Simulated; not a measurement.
# SiH₄ (singlet): correlated methods under varied settings at distance H1–H2 along a hydrogen transfer = 0.930 Å

Aim: run SiH₄ (singlet) at one geometry under a spread of methods and options, and see what each costs and gives.

Method: the settings change from run to run; program: unnamed code, Gaussian basis.

14 further runs of the same task are left out: 4 that didn't finish, 10 set aside as unsound or not needed.

### Step 1. What is computed

The geometry derives from fragments relaxed apart (PBE0/def2-TZVP) and kept rigid, so it is no stationary point. A hydrogen atom is moved between rigid fragments.

5 atoms, charge 0, spin multiplicity 1.

Atoms are counted from 1 here; the program's logs count them from 0.

Bond lengths: Si3–H4 1.526 Å, Si3–H5 1.526 Å. Angles: H4–Si3–H5 91.2°.

### Step 2. CISDT/6-31G

File in.yaml:

```yaml
crystal:
  periodic: [false, false, false]
  atoms:
    - {symbol: H, position_ang: [-2.723731, 0.054876, 0.000000]}
    - {symbol: H, position_ang: [-1.793731, 0.054876, 0.000000]}
    - {symbol: Si, position_ang: [0.110269, 0.054876, 0.000000]}
    - {symbol: H, position_ang: [0.722449, -0.819409, 1.090012]}
    - {symbol: H, position_ang: [0.722449, -0.819409, -1.090012]}
basis:
  gaussian: {orbitals: 6-31G, point_charges: [{charge: -1.00, position_ang: [4.001, -0.696, -0.818]}]}
correlation: {active_space: {ras: {orbitals: [4, 0, 12], electrons: 8, max_holes: 3, max_particles: 3}, fixed_orbitals: true}}
```

Command:

```
dft run in.yaml --threads 1 --pin off --events-out ev --progress --plain --max-ram 2393MiB
```

The program printed:

```text
Functional definition: HF
  name "HF"
  cite "Fock, Z. Phys. 61, 126 (1930) doi:10.1007/BF01340294"
  parent pbe
  exchange = exact_x
  correlation = 0
268 factors; integrals over basis functions are off by at most 6.9e-4 eV
mean field evaluation 1: about -7919.9219 eV, gradient 7.0e0 eV
mean field evaluation 2: about -7919.9222 eV, gradient 7.0e0 eV
mean field evaluation 4: about -7920.2408 eV, gradient 3.7e-1 eV
mean field evaluation 8: about -7920.2425 eV, gradient 1.3e-6 eV
mean field -7920.24254025 eV, -291.0635448211 hartree, gradient 2.2e-6 eV, S^2 0.000000; 0 other end points of the search recorded, 0 dependent functions left out
reference -7920.24254025 eV, -291.0635448211 hartree; 9, 9 occupied and 12, 12 virtual orbitals, 268 factors
state -7922.79009004 eV, -291.1571655489 hartree
Total energy: -7922.79009004 eV, -291.1571655489 hartree
```

Wall time 0.24 s (1 thread of Intel Xeon 6975P-C, shared host).

From the report: 42,969 determinants.

### Step 3. CASCI(6,6)/6-31G

in.yaml, as its differences from that of step 2:

```diff
@@ -9,3 +9,4 @@
 basis:
-  gaussian: {orbitals: 6-31G, point_charges: [{charge: -1.00, position_ang: [4.001, -0.696, -0.818]}]}
-correlation: {active_space: {ras: {orbitals: [4, 0, 12], electrons: 8, max_holes: 3, max_particles: 3}, fixed_orbitals: true}}
+  gaussian: {orbitals: 6-31G}
+correlation: {active_space: {window: {electrons: 6, orbitals: 6}, fixed_orbitals: true}}
+scf: {lower_state_search: light}
```

Same command.

The program printed:

```text
Functional definition: HF
  name "HF"
  cite "Fock, Z. Phys. 61, 126 (1930) doi:10.1007/BF01340294"
  parent pbe
  exchange = exact_x
  correlation = 0
268 factors; integrals over basis functions are off by at most 6.9e-4 eV
mean field evaluation 1: about -7919.7064 eV, gradient 7.2e0 eV
mean field evaluation 2: about -7919.7067 eV, gradient 7.2e0 eV
mean field evaluation 4: about -7920.0462 eV, gradient 3.5e-1 eV
mean field evaluation 8: about -7920.0472 eV, gradient 1.1e-6 eV
mean field -7920.04724125 eV, -291.0563677151 hartree, gradient 2.7e-6 eV, S^2 0.000000; 0 other end points of the search recorded, 0 dependent functions left out
reference -7920.04724125 eV, -291.0563677151 hartree; 9, 9 occupied and 12, 12 virtual orbitals, 268 factors
state -7920.46280629 eV, -291.0716394487 hartree
Total energy: -7920.46280629 eV, -291.0716394487 hartree
```

Run time: 0.09 s. Hardware: 1 thread of Intel Xeon 6975P-C, shared host.

From the report: 208 determinants; active occupations 1.99, 1.99, 1.94, 0.05, 0.01, 0.00.

### Step 4. MRCISD+Q(relaxed)(2,6)/6-31G

in.yaml, as its differences from that of step 3:

```diff
@@ -10,3 +10,2 @@
   gaussian: {orbitals: 6-31G}
-correlation: {active_space: {window: {electrons: 6, orbitals: 6}, fixed_orbitals: true}}
-scf: {lower_state_search: light}
+correlation: {method: fic_mrcisd_q_relaxed, electrons: valence, active_space: {window: {electrons: 2, orbitals: 6}, states: [{multiplicity: 1, weights: [0.5, 1, 0.5, 0.5]}]}}
```

The command is unchanged.

The program printed:

```text
Functional definition: HF
  name "HF"
  cite "Fock, Z. Phys. 61, 126 (1930) doi:10.1007/BF01340294"
  parent pbe
  exchange = exact_x
  correlation = 0
451 factors; integrals over basis functions are off by at most 1.0e-7 eV
mean field evaluation 1: about -7919.7063 eV, gradient 7.2e0 eV
mean field evaluation 2: about -7919.7067 eV, gradient 7.2e0 eV
mean field evaluation 4: about -7920.0462 eV, gradient 3.5e-1 eV
mean field evaluation 8: about -7920.0473 eV, gradient 1.4e-6 eV
mean field -7920.04729154 eV, -291.0563695634 hartree, gradient 1.2e-6 eV, S^2 0.000000; 0 other end points of the search recorded, 0 dependent functions left out; unrestricted orbitals would lower it
reference -7920.04729154 eV, -291.0563695634 hartree; 9, 9 occupied and 12, 12 virtual orbitals, 451 factors
state -7920.34517235 eV, -291.0673164810 hartree
state -7917.74868656 eV, -290.9718973882 hartree
state -7914.84430342 eV, -290.8651632766 hartree
state -7912.80338778 eV, -290.7901610102 hartree
contracted CI cycle   1: correlation 0.00000000 eV, 0.0000000000 hartree, residual 9.81e0 eV
contracted CI cycle   2: correlation -2.16815673 eV, -0.0796782901 hartree, residual 1.82e0 eV
contracted CI cycle   3: correlation -2.26347035 eV, -0.0831810012 hartree, residual 5.65e-1 eV
contracted CI cycle   4: correlation -2.27157470 eV, -0.0834788306 hartree, residual 1.98e-1 eV
contracted CI cycle   5: correlation -2.27256324 eV, -0.0835151586 hartree, residual 6.48e-2 eV
contracted CI cycle   6: correlation -2.27267076 eV, -0.0835191099 hartree, residual 2.52e-2 eV
contracted CI cycle   7: correlation -2.27268674 eV, -0.0835196970 hartree, residual 8.83e-3 eV
contracted CI cycle   8: correlation -2.27268869 eV, -0.0835197690 hartree, residual 2.91e-3 eV
contracted CI cycle   9: correlation -2.27268888 eV, -0.0835197759 hartree, residual 9.02e-4 eV
state -7920.34517235 eV, -291.0673164810 hartree; corrected -7922.77697288 eV, -291.1566835023 hartree
contracted CI cycle   1: correlation -0.00000000 eV, -0.0000000000 hartree, residual 9.86e0 eV
contracted CI cycle   2: correlation -2.28949605 eV, -0.0841374279 hartree, residual 1.98e0 eV
contracted CI cycle   3: correlation -2.41194929 eV, -0.0886375017 hartree, residual 9.68e-1 eV
contracted CI cycle   4: correlation -2.44390419 eV, -0.0898118225 hartree, residual 5.14e-1 eV
contracted CI cycle   5: correlation -2.40358184 eV, -0.0883300036 hartree, residual 8.53e-1 eV
contracted CI cycle   6: correlation -2.41773099 eV, -0.0888499751 hartree, residual 2.34e-1 eV
contracted CI cycle   7: correlation -2.41925253 eV, -0.0889058907 hartree, residual 1.08e-1 eV
contracted CI cycle   8: correlation -2.41955388 eV, -0.0889169652 hartree, residual 4.76e-2 eV
contracted CI cycle   9: correlation -2.42019443 eV, -0.0889405047 hartree, residual 3.16e-1 eV
contracted CI cycle  10: correlation -2.41952266 eV, -0.0889158179 hartree, residual 5.20e-2 eV
contracted CI cycle  11: correlation -2.41961303 eV, -0.0889191389 hartree, residual 2.39e-2 eV
contracted CI cycle  12: correlation -2.41963081 eV, -0.0889197921 hartree, residual 1.07e-2 eV
contracted CI cycle  13: correlation -2.41963481 eV, -0.0889199392 hartree, residual 9.22e-3 eV
contracted CI cycle  14: correlation -2.41975190 eV, -0.0889242421 hartree, residual 4.12e-1 eV
contracted CI cycle  15: correlation -2.41963519 eV, -0.0889199531 hartree, residual 3.77e-3 eV
contracted CI cycle  16: correlation -2.41963561 eV, -0.0889199687 hartree, residual 1.76e-3 eV
contracted CI cycle  17: correlation -2.41963569 eV, -0.0889199715 hartree, residual 9.92e-4 eV
contracted CI cycle  18: correlation -2.41963573 eV, -0.0889199729 hartree, residual 7.72e-4 eV
contracted CI cycle  19: correlation -2.41963571 eV, -0.0889199721 hartree, residual 6.47e-4 eV
contracted CI cycle  20: correlation -2.41963572 eV, -0.0889199725 hartree, residual 2.65e-4 eV
state -7917.74868656 eV, -290.9718973882 hartree; corrected -7920.36358141 eV, -291.0679930014 hartree
contracted CI cycle   1: correlation 0.00000000 eV, 0.0000000000 hartree, residual 9.93e0 eV
contracted CI cycle   2: correlation -2.48269885 eV, -0.0912375000 hartree, residual 2.36e0 eV
contracted CI cycle   3: correlation -2.68527695 eV, -0.0986821078 hartree, residual 1.26e0 eV
contracted CI cycle   4: correlation -2.73243468 eV, -0.1004151225 hartree, residual 6.40e-1 eV
contracted CI cycle   5: correlation -2.70217669 eV, -0.0993031619 hartree, residual 1.04e0 eV
contracted CI cycle   6: correlation -2.72041347 eV, -0.0999733509 hartree, residual 3.89e-1 eV
contracted CI cycle   7: correlation -2.72652668 eV, -0.1001980073 hartree, residual 2.22e-1 eV
contracted CI cycle   8: correlation -2.72790736 eV, -0.1002487466 hartree, residual 1.08e-1 eV
contracted CI cycle   9: correlation -2.72782170 eV, -0.1002455985 hartree, residual 1.89e-1 eV
contracted CI cycle  10: correlation -2.72801673 eV, -0.1002527656 hartree, residual 2.00e-1 eV
contracted CI cycle  11: correlation -2.72671592 eV, -0.1002049619 hartree, residual 9.53e-1 eV
contracted CI cycle  12: correlation -2.72799721 eV, -0.1002520482 hartree, residual 3.06e-1 eV
contracted CI cycle  13: correlation -2.72835208 eV, -0.1002650897 hartree, residual 2.00e-2 eV
contracted CI cycle  14: correlation -2.72836473 eV, -0.1002655544 hartree, residual 9.52e-3 eV
contracted CI cycle  15: correlation -2.72837054 eV, -0.1002657681 hartree, residual 1.25e-2 eV
contracted CI cycle  16: correlation -2.72836553 eV, -0.1002655838 hartree, residual 1.46e-2 eV
contracted CI cycle  17: correlation -2.72836733 eV, -0.1002656501 hartree, residual 3.33e-3 eV
contracted CI cycle  18: correlation -2.72836779 eV, -0.1002656668 hartree, residual 1.98e-3 eV
contracted CI cycle  19: correlation -2.72836792 eV, -0.1002656716 hartree, residual 1.09e-3 eV
contracted CI cycle  20: correlation -2.72836790 eV, -0.1002656711 hartree, residual 8.43e-3 eV
contracted CI cycle  21: correlation -2.72836792 eV, -0.1002656716 hartree, residual 9.69e-4 eV
contracted CI cycle  22: correlation -2.72836792 eV, -0.1002656718 hartree, residual 4.86e-4 eV
contracted CI cycle  23: correlation -2.72836792 eV, -0.1002656717 hartree, residual 8.97e-4 eV
contracted CI cycle  24: correlation -2.72836793 eV, -0.1002656721 hartree, residual 1.82e-4 eV
state -7914.84430342 eV, -290.8651632766 hartree; corrected -7917.93287481 eV, -290.9786661816 hartree
contracted CI cycle   1: correlation 0.00000000 eV, 0.0000000000 hartree, residual 9.86e0 eV
contracted CI cycle   2: correlation -2.38906361 eV, -0.0877964684 hartree, residual 2.07e0 eV
contracted CI cycle   3: correlation -2.52850238 eV, -0.0929207485 hartree, residual 6.65e-1 eV
contracted CI cycle   4: correlation -2.54447979 eV, -0.0935079076 hartree, residual 2.53e-1 eV
contracted CI cycle   5: correlation -2.54797373 eV, -0.0936363076 hartree, residual 1.64e-1 eV
contracted CI cycle   6: correlation -2.55004983 eV, -0.0937126027 hartree, residual 1.61e-1 eV
contracted CI cycle   7: correlation -2.55642369 eV, -0.0939468377 hartree, residual 4.38e-1 eV
contracted CI cycle   8: correlation -2.53545715 eV, -0.0931763315 hartree, residual 4.40e-1 eV
contracted CI cycle   9: correlation -2.54014766 eV, -0.0933487049 hartree, residual 1.10e-1 eV
contracted CI cycle  10: correlation -2.54049673 eV, -0.0933615329 hartree, residual 4.25e-2 eV
contracted CI cycle  11: correlation -2.54055241 eV, -0.0933635790 hartree, residual 1.73e-2 eV
contracted CI cycle  12: correlation -2.54056160 eV, -0.0933639166 hartree, residual 6.35e-3 eV
contracted CI cycle  13: correlation -2.54056301 eV, -0.0933639687 hartree, residual 2.73e-3 eV
contracted CI cycle  14: correlation -2.54056344 eV, -0.0933639844 hartree, residual 2.33e-3 eV
contracted CI cycle  15: correlation -2.54056454 eV, -0.0933640248 hartree, residual 7.10e-3 eV
contracted CI cycle  16: correlation -2.54056023 eV, -0.0933638663 hartree, residual 8.15e-3 eV
contracted CI cycle  17: correlation -2.54056149 eV, -0.0933639128 hartree, residual 1.81e-3 eV
contracted CI cycle  18: correlation -2.54056160 eV, -0.0933639166 hartree, residual 7.29e-4 eV
contracted CI cycle  19: correlation -2.54056161 eV, -0.0933639172 hartree, residual 3.33e-4 eV
contracted CI cycle  20: correlation -2.54056162 eV, -0.0933639173 hartree, residual 1.30e-4 eV
state -7912.80338778 eV, -290.7901610102 hartree; corrected -7915.65225819 eV, -290.8948550668 hartree
Total energy: -7919.41785374 eV, -291.0332381507 hartree
```

Wall time 2.7 s (1 thread of Intel Xeon 6975P-C, shared host).

From the report: 26 determinants; active occupations (of the averaged states) 1.00, 0.78, 0.20, 0.01, 0.00, 0.00.

### Step 5. The runs in one table

Where basis and cores are those of an earlier FCI/6-31G run (-7922.7476 eV), and the state is the same kind, the miss against it is given.

```
                                                level  correlated  functions  energy (eV)  from FCI (meV)    time
                  CISDT/6-31G (beside a point charge)     valence         21   -7922.7901                  0.24 s
                                     CASCI(6,6)/6-31G                     21   -7920.4628          2284.8  0.09 s
MRCISD+Q(relaxed)(2,6)/6-31G (mean of several states)     valence         21   -7919.4179                   2.7 s
```

### Step 6. Outcome

| quantity | value |
| --- | --- |
| runs | 3 |
| quickest | CASCI(6,6)/6-31G, 0.09 s |
| slowest | MRCISD+Q(relaxed)(2,6)/6-31G (mean of several states), 2.7 s |

**Reading.** Total energies in different bases, with other cores or another treatment of relativity can't be set against each other. MRCISD+Q(relaxed)(2,6)/6-31G (mean of several states) took 30 times as long as CASCI(6,6)/6-31G; the jobs differ in more than the method. Hartree-Fock, CASSCF and CASCI lack dynamic correlation by design.
